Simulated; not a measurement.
Q: La2O3 (La2O3 or Ni2Al3 type, P-3m1) is relaxed with the unnamed program at the PBE level (PAW). What lattice parameters of the conventional cell result?

A: a = 3.941 Å, c = 6.188 Å.

Q: Give the free coordinates with the occupied sites.

A: In one choice of origin and axes:

```json
[
 {"atom": "La", "site": "2d", "symmetry": "3m.", "x": "0.3333", "y": "0.6667", "z": "0.2474"},
 {"atom": "O", "site": "2d", "symmetry": "3m.", "x": "0.6667", "y": "0.3333", "z": "0.3547"},
 {"atom": "O", "site": "1a", "symmetry": "-3m.", "x": "0.0000", "y": "0.0000", "z": "0.0000"}
]
```

Q: Is it a metal or does it have a gap at this level?

A: A gap of 3.83 eV, indirect.

Measured, for comparison: gap (eV) 5.50 [optical gap; temperature not stated; phase assumed; as given in arXiv:1208.0503] against 3.83; a (Å) 3.934 [room temperature; 300 K; as given in Juan A. Santana, Jaron T. Krogel, Paul R. C. Kent et al., The Journal of Chemical Physics (2016), arXiv:1608.06321] against 3.941; c (Å) 6.130 [temperature not stated; as given in arXiv:1107.4261] against 6.188. The calculation is for a static lattice.

The cell was relaxed with PBE under the symmetry of its start. Scalar-relativistic: spin–orbit coupling is off unless named, which matters more the heavier the elements.

Potentials: the earlier of the program's two PAW sets.
